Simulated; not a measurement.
# BH₄ (doublet): inputs that go wrong at distance B1–H4 along a hydrogen transfer = 1.266 Å

2 inputs are run for BH₄ (doublet) as typed; the log has to tell whether the result can be used and what must change.

Program: an electronic-structure code, Gaussian basis. Level of theory: the settings change from run to run. These are calculated values, not measurements.

## 1. What is computed

The geometry derives from fragments relaxed apart (PBE0/def2-TZVP) and kept rigid, so it is no stationary point. A hydrogen atom is moved between rigid fragments.

5 atoms, charge 0, spin multiplicity 2.

Atoms are counted from 1 here; the program's logs count them from 0.

Bond lengths: B1–H2 1.193 Å, B1–H3 1.193 Å, B1–H4 1.266 Å. Angles: H2–B1–H3 120.0°, H2–B1–H4 120.0°, H3–B1–H4 120.0°.

## 2. Attempt 1

Contents of in.yaml:

```yaml
crystal:
  periodic: [false, false, false]
  atoms:
    - {symbol: B, position_ang: [-0.171232, 0.000000, 0.000000]}
    - {symbol: H, position_ang: [-0.767965, 1.033571, 0.000000]}
    - {symbol: H, position_ang: [-0.767965, -1.033571, 0.000000]}
    - {symbol: H, position_ang: [1.094768, 0.000000, 0.000000]}
    - {symbol: H, position_ang: [2.277768, 0.000000, 0.000000]}
basis:
  gaussian: {orbitals: 6-31G}
magnetization: {spin_polarized: false, initial_magnetization: 1}
correlation: {method: fic_mrcisd_q, electrons: outside_noble_gas}
```

Started as:

```bash
$ dft run in.yaml --threads 1 --pin off --events-out ev --progress --plain --max-ram 2393MiB
```

Standard output:

```text
Error: this correlation method needs an active space: name one as the reference
```

Wall time 0.03 s (1 thread of Arm Neoverse V2, shared host).

Diagnosis: The run was refused. This method needs an active space and has none. Fix: add an active_space block.

## 3. Attempt 2

Contents of in.yaml:

```yaml
crystal:
  periodic: [false, false, false]
  atoms:
    - {symbol: B, position_ang: [-0.090616, 0.000000, 0.000000]}
    - {symbol: H, position_ang: [-0.406407, 0.546966, 0.000000]}
    - {symbol: H, position_ang: [-0.406407, -0.546966, 0.000000]}
    - {symbol: H, position_ang: [0.579351, 0.000000, 0.000000]}
    - {symbol: H, position_ang: [1.205395, 0.000000, 0.000000]}
basis:
  gaussian: {orbitals: 6-31G}
magnetization: {spin_polarized: true, initial_magnetization: 1}
correlation: {method: bccd_t, electrons: all, diis_vectors: 4}
```

Same command.

Standard output, cut to the lines that bear on the results:

```text
Functional definition: HF
  name "HF"
  cite "Fock, Z. Phys. 61, 126 (1930) doi:10.1007/BF01340294"
  parent pbe
[...]
254 factors; integrals over basis functions are off by at most 4.8e-4 eV
[...]
mean field -695.13843895 eV, -25.5458664497 hartree, gradient 2.3e-6 eV, S^2 0.754278; 2 other end points of the search recorded, 0 dependent functions left out
determinant -695.13843895 eV, -25.5458664497 hartree, with singles and doubles -697.10380758 eV, -25.6180924145 hartree
determinant -692.20623844 eV, -25.4381100685 hartree, with singles and doubles -693.81519120 eV, -25.4972379919 hartree
reference -695.13843895 eV, -25.5458664497 hartree; 5, 4 occupied and 12, 13 virtual orbitals, 254 factors
second order -1.57141998 eV of doubles, -0.00000000 eV of singles
cycle   1  -1.96377345 eV  change    1.6e-3 eV  update   2.7e-3
[...]
cycle   6  -1.96261221 eV  change   -2.4e-6 eV  update   2.6e-6
perturbative correction -0.02255263 eV, -0.0008287937 hartree
Total energy: -697.12360378 eV, -25.6188199116 hartree
```

Wall time 0.36 s (1 thread of Arm Neoverse V2, shared host).

What is wrong: The run converged, which proves nothing about the input. The coordinates are scaled by the bohr-ångström factor. The shortest distance is 0.63 Å, against 1.18 Å in the geometry of step 1. Its energy belongs to another geometry. To mend it, restore the coordinates in ångström.

## 4. How the runs ended

```csv
attempt,level,ended,cause,time
1,'fic_mrcisd_q'/6-31G,refused,this method needs an active space and has none,0.03 s
2,BCCD(T) on UHF/6-31G,converged,the coordinates are scaled by the bohr-ångström factor,0.36 s
```

1 refused, 1 converged. The input that converges on a wrong geometry or spin is the dangerous one: no error points at it, so geometry and ⟨S²⟩ have to be checked.
